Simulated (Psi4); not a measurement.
# C4H6 (cyclobutene): BLYP/def2-SVP

Aim: the vertical ionisation energy of C4H6 (cyclobutene) at BLYP/def2-SVP, from 2 runs. 

Program for the calculation: Psi4 1.11.

1 further run of the same task is left out (set aside as unsound or not needed).

**What was measured.**

NIST CCCBDB quotes, for the gas: dipole moment 0.13 D.

How close the calculation comes is told below.

## (1) The molecule

C4H6 has 10 atoms, charge 0, and is taken as a singlet. As SMILES, `C1=CCC1`. Geometry: relaxed at PBE0-D4/def2-TZVP.

Bond lengths: C1–C2 1.334 Å, C2–C3 1.508 Å, C1–C4 1.508 Å, C3–C4 1.558 Å, C1–H5 1.084 Å, C2–H6 1.084 Å, C3–H7 1.093 Å, C3–H8 1.094 Å, C4–H9 1.093 Å, C4–H10 1.094 Å. Some angles: C1–C2–C3 94.3°, C2–C1–C4 94.3°, C2–C3–C4 85.7°, C1–C4–C3 85.7°, C1–C2–H6 133.5°, C3–C2–H6 132.2°, C2–C1–H5 133.5°, C4–C1–H5 132.2°, C2–C3–H7 115.8°, C2–C3–H8 115.8°.

## (2) The energy at BLYP/def2-SVP

Input file c4h6.in:

```
memory 1600 MB

molecule system {
  C
  C 1 1.333982
  C 2 1.507674 1 94.26591
  C 1 1.507607 2 94.26845 3 0.00118
  H 1 1.084159 2 133.51316 3 179.99815
  H 2 1.08414 1 133.51628 5 -0.00824
  H 3 1.093406 2 115.83891 6 64.45008
  H 3 1.093513 7 108.57941 2 132.35043
  H 4 1.093439 1 115.84018 5 64.44595
  H 4 1.093532 9 108.5793 1 132.35309
  symmetry c1
}

set {
  basis def2-SVP
  puream true
  e_convergence 1e-09
  d_convergence 1e-08
  scf_type pk
  dft_radial_points 99
  dft_spherical_points 590
}

E, wfn = energy('blyp', return_wfn=True)
oeprop(wfn, 'LOWDIN_CHARGES', 'DIPOLE', 'MULLIKEN_CHARGES')
```

On the command line:

```sh
$ psi4 c4h6.in c4h6.out -n 1
```

c4h6.out:

```text
[...]
  Running in c1 symmetry.
[...]
  Nuclear repulsion =  113.694945950227208
[...]
  Multiplicity = 1
[...]
  Nalpha       = 15
  Nbeta        = 15
[...]
    Number of basis functions: 86
[...]
   @RKS iter   1:  -155.25118748464934    2.09278e-01   1.07497e-02 ADIIS/DIIS
[...]
   @RKS iter  11:  -155.76690530770344   -2.04636e-12   2.79460e-09 DIIS
[...]
    Orbital Energies [Eh]
    ---------------------
    Doubly Occupied:
       1A     -9.920716     2A     -9.920586     3A     -9.915489
       4A     -9.915002     5A     -0.766884     6A     -0.575148
       7A     -0.564874     8A     -0.446754     9A     -0.441223
      10A     -0.403376    11A     -0.331643    12A     -0.311184
      13A     -0.282526    14A     -0.272050    15A     -0.212139
[...]
  @RKS Final Energy:  -155.76690530770344
   => Energetics <=
    Nuclear Repulsion Energy =            113.6949459502272077
    One-Electron Energy =                -433.2360510894495746
    Two-Electron Energy =                 187.5929592166857276
    DFT Exchange-Correlation Energy =     -23.8187593851667714
    Empirical Dispersion Energy =           0.0000000000000000
    VV10 Nonlocal Energy =                  0.0000000000000000
    Total Energy =                       -155.7669053077034391
[...]
 Multipole Moments:
 ------------------------------------------------------------------------------------
     Multipole            Electronic (a.u.)      Nuclear  (a.u.)        Total (a.u.)
 ------------------------------------------------------------------------------------
 L = 1.  Multiply by 2.5417464519 to convert [e a0] to [Debye]
 Dipole X            :         -0.0000006            0.0000080            0.0000074
 Dipole Y            :          1.3501876           -1.4201833           -0.0699957
 Dipole Z            :          0.0000280           -0.0000179            0.0000100
 Magnitude           :                                                    0.0699957
[...]
  Mulliken Charges: (a.u.)
   Center  Symbol    Alpha    Beta     Spin     Total
       1     C     3.03165  3.03165  0.00000 -0.06331
       2     C     3.03165  3.03165  0.00000 -0.06330
       3     C     2.93630  2.93630  0.00000  0.12740
       4     C     2.93629  2.93629  0.00000  0.12742
       5     H     0.52242  0.52242  0.00000 -0.04483
       6     H     0.52242  0.52242  0.00000 -0.04484
       7     H     0.50482  0.50482  0.00000 -0.00965
       8     H     0.50481  0.50481  0.00000 -0.00962
       9     H     0.50482  0.50482  0.00000 -0.00964
      10     H     0.50481  0.50481  0.00000 -0.00963
[...]
```

Run time: 23 s. Hardware: 1 thread of Intel Xeon Platinum 8375C at 2.90GHz (Ice Lake), shared host; peak memory 0.98 GiB.

## (3) The doublet cation

Input file c4h6.xyz:

```xyz
10
C4H6
C     -0.330000     1.010500    -0.386400
C     -1.095000     0.121800     0.249600
C      0.015700    -0.884200     0.415100
C      0.909300     0.154000    -0.327900
H     -0.516400     1.994800    -0.800900
H     -2.137500     0.111500     0.547000
H     -0.118800    -1.833400    -0.110700
H      0.317500    -1.095900     1.444600
H      1.737300     0.553600     0.264000
H      1.301000    -0.184000    -1.291300
```

Input file run.py:

```python
import psi4

psi4.set_memory(1600000000)
psi4.set_num_threads(1)
psi4.core.set_output_file('psi4.out', False)

with open('c4h6.xyz') as f:
    atoms = ''.join(f.readlines()[2:])
molecule = psi4.geometry('1 2\n' + atoms + 'symmetry c1\nno_reorient\nno_com')

options = {'reference': 'uks', 'puream': True, 'e_convergence': 1e-09, 'd_convergence': 1e-08, 'scf_type': 'pk', 'dft_radial_points': 99, 'dft_spherical_points': 590, 'maxiter': 100}
psi4.set_options(options)

energy_value, wavefunction = psi4.energy("blyp/def2-SVP", molecule=molecule, return_wfn=True)
psi4.oeprop(wavefunction, "MULLIKEN_CHARGES", "MAYER_INDICES", "DIPOLE", title="BLYP")
print(f'blyp/def2-SVP energy: {energy_value:.10f} Eh')
for k, v in sorted(psi4.core.scalar_variables().items()):
    print(f'{k:45s} {v:18.10f}')
```

On the command line:

```sh
$ python run.py
```

psi4.out, cut to the lines that bear on the results:

```text
[...]
  Running in c1 symmetry.
[...]
  Nuclear repulsion =  113.694935757934658
[...]
  Multiplicity = 2
[...]
  Nalpha       = 15
  Nbeta        = 14
[...]
    Number of basis functions: 86
[...]
   @UKS iter   1:  -155.12939820248181    3.31067e-01   8.35333e-03 ADIIS/DIIS
[...]
   @UKS iter  13:  -155.42601198698875   -3.69482e-13   8.02469e-09 DIIS
[...]
   @S^2 Observed:                7.519962557E-01
[...]
  @UKS Final Energy:  -155.42601198698875
   => Energetics <=
    Nuclear Repulsion Energy =            113.6949357579346582
    One-Electron Energy =                -425.3625362863554074
    Two-Electron Energy =                 179.7637207487726982
    DFT Exchange-Correlation Energy =     -23.5221322073407180
    Empirical Dispersion Energy =           0.0000000000000000
    VV10 Nonlocal Energy =                  0.0000000000000000
    Total Energy =                       -155.4260119869887546
[...]
 Multipole Moments:
 ------------------------------------------------------------------------------------
     Multipole            Electronic (a.u.)      Nuclear  (a.u.)        Total (a.u.)
 ------------------------------------------------------------------------------------
 L = 1.  Multiply by 2.5417464519 to convert [e a0] to [Debye]
 Dipole X            :          4.1456910           -4.5672791           -0.4215881
 Dipole Y            :         -3.3654286            3.7023514            0.3369228
 Dipole Z            :          0.4216729           -0.4627939           -0.0411211
 Magnitude           :                                                    0.5412434
[...]
  Mulliken Charges: (a.u.)
   Center  Symbol    Alpha    Beta     Spin     Total
       1     C     3.17662  2.72676  0.44986  0.09662
       2     C     3.17663  2.72673  0.44990  0.09663
       3     C     2.95521  2.96509 -0.00988  0.07970
       4     C     2.95521  2.96509 -0.00987  0.07970
       5     H     0.44486  0.46107 -0.01622  0.09407
       6     H     0.44486  0.46108 -0.01622  0.09406
       7     H     0.46166  0.42357  0.03809  0.11477
       8     H     0.46164  0.42354  0.03810  0.11482
       9     H     0.46166  0.42356  0.03810  0.11479
      10     H     0.46165  0.42352  0.03813  0.11483
[...]
```

On the terminal:

```text
blyp/def2-SVP energy: -155.4260119870 Eh
CURRENT ENERGY                                   -155.4260119870
CURRENT REFERENCE ENERGY                         -155.4260119870
DD SOLVATION ENERGY                                 0.0000000000
DFT FUNCTIONAL TOTAL ENERGY                      -155.4260119870
DFT TOTAL ENERGY                                 -155.4260119870
DFT VV10 ENERGY                                     0.0000000000
DFT XC ENERGY                                     -23.5221322073
GRID ELECTRONS ALPHA                               14.9999996432
GRID ELECTRONS BETA                                13.9999995677
GRID ELECTRONS TOTAL                               28.9999992109
NUCLEAR REPULSION ENERGY                          113.6949357579
ONE-ELECTRON ENERGY                              -425.3625362864
PCM POLARIZATION ENERGY                             0.0000000000
PE ENERGY                                           0.0000000000
SCF ITERATION ENERGY                             -155.4260119870
SCF ITERATIONS                                     13.0000000000
SCF TOTAL ENERGY                                 -155.4260119870
TWO-ELECTRON ENERGY                               179.7637207488
XC GRID RADIAL POINTS                              99.0000000000
XC GRID SPHERICAL POINTS                          590.0000000000
XC GRID TOTAL POINTS                           547236.0000000000
```

Run time: 39 s. Hardware: 1 thread of Intel Xeon Platinum 8375C at 2.90GHz (Ice Lake), shared host; peak memory 0.97 GiB.

## (4) Results

Level: BLYP/def2-SVP.

```
                                          quantity          value
                        singlet C4H6: total energy  -155.76691 Eh
                       singlet C4H6: dipole moment         0.18 D
                         singlet C4H6: HOMO energy       -5.77 eV
                         singlet C4H6: LUMO energy       -0.22 eV
                       singlet C4H6: HOMO–LUMO gap        5.56 eV
                      doublet cation: total energy  -155.42601 Eh
doublet cation: HOMO energy (highest over α and β)      -13.89 eV
 doublet cation: LUMO energy (lowest over α and β)      -12.75 eV
                              doublet cation: ⟨S²⟩          0.752
vertical ionisation energy (to the doublet cation)       9.276 eV
```

What this shows: Removing an electron at fixed nuclei costs 9.28 eV (895 kJ/mol). −ε(HOMO) before ionisation, 5.77 eV, is 3.50 eV below this ionisation energy. Mulliken charges (singlet C4H6) run from -0.06 on C1 to +0.13 on C4. At BLYP/def2-SVP: The measured dipole moment is 0.13 D (NIST CCCBDB); the computed value is 0.05 D (37 %) too high.
